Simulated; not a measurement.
Pyrite PtSb2 was calculated with r²SCAN+rVV10 (plane waves, PAW).

Settings: plane-wave cutoff 560 eV, 6×6×6 k mesh, Fermi–Dirac smearing 0.01 eV, scalar-relativistic PAW data made under PBE.

The cell is scaled about its equilibrium volume:

Shape and atoms are relaxed at each volume.

```csv
V (Å³/atom),P (GPa),smallest gap on the k mesh (eV)
21.744,5.58,0.145
22.197,2.62,0.111
22.650,0.00,0.078
23.103,-2.26,0.002
23.556,-4.29,0.000
```

Measured, for comparison: band gap 0.11 eV (low temperature, zero-point motion not removed; as tabulated in Saeed et al. (2013), arXiv:1402.4256).

Spin–orbit coupling is not included; it can shift or close gaps this small. The true gap can also be smaller than the one on the k mesh, as band edges may lie between its points.

The program is a quantum-chemistry and plane-wave code.
